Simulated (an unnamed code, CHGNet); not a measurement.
**How well does each level of theory give the c axis length of 1T (CdI2-type) HfSe2?**

Reference value: 6.153 Å (measured, temperature not stated, zero-point anharmonic expansion removed (computed with revB86b-DF2); no thermal correction; as tabulated in Björkman (2014), arXiv:1406.2436).

Problem. Put these levels in order of the c axis length that they give for 1T (CdI2-type) HfSe2, smallest first: CHGNet 0.3.0 (CHGNet), LDA (unnamed code), PBE (unnamed code).

Solution. LDA (5.994 Å), CHGNet 0.3.0 (6.701 Å), PBE (7.023 Å)

Differences against the reference: CHGNet 0.3.0 +8.91 %, LDA -2.58 %, PBE +14.1 %.

The reference has its zero-point expansion removed but no thermal correction, while the calculations are for a static lattice, so the differences still hold some thermal expansion besides the levels' errors.  Density-functional levels without +SOC have no spin–orbit coupling. LDA, PBE: the cell comes from a level without a dispersion term, which matters for the spacing of layers, chains or molecules. The unnamed code's density-functional and Hartree–Fock values are scalar-relativistic unless marked +SOC, with PAW data made under PBE.

Machine-learned potentials (CHGNet 0.3.0) are trained on DFT data, which may include these solids.

Differences are worked out from the printed values.
